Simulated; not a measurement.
Results of PBEsol-D3(BJ) (plane waves, PAW) for rock-salt CsF.

Run with plane-wave cutoff 520 eV, 10×10×10 k mesh, Fermi–Dirac smearing 0.01 eV, scalar-relativistic PAW data made under PBE.

The cell is scaled about its equilibrium volume:

```json
[
 {"V (Å³/atom)": "23.830", "P (GPa)": "2.16", "direct gap at Γ (eV)": "6.337", "smallest gap on the k mesh (eV)": "5.425"},
 {"V (Å³/atom)": "24.337", "P (GPa)": "1.36", "direct gap at Γ (eV)": "6.221", "smallest gap on the k mesh (eV)": "5.477"},
 {"V (Å³/atom)": "24.844", "P (GPa)": "0.65", "direct gap at Γ (eV)": "6.110", "smallest gap on the k mesh (eV)": "5.523"},
 {"V (Å³/atom)": "25.351", "P (GPa)": "0.03", "direct gap at Γ (eV)": "6.004", "smallest gap on the k mesh (eV)": "5.526"},
 {"V (Å³/atom)": "25.858", "P (GPa)": "-0.52", "direct gap at Γ (eV)": "5.903", "smallest gap on the k mesh (eV)": "5.457"},
 {"V (Å³/atom)": "26.365", "P (GPa)": "-1.01", "direct gap at Γ (eV)": "5.805", "smallest gap on the k mesh (eV)": "5.392"},
 {"V (Å³/atom)": "26.872", "P (GPa)": "-1.44", "direct gap at Γ (eV)": "5.712", "smallest gap on the k mesh (eV)": "5.328"}
]
```

The fundamental gap (5.52 eV at the equilibrium volume, with added k points) lies elsewhere than Γ–Γ.

Measured, for comparison: band gap 9.9 eV (temperature not stated, not corrected to a static lattice, our sources range from 9.90 to 10.00; as tabulated in Aguado et al. (1998), arXiv:cond-mat/9809176).

Spin–orbit coupling is not included.
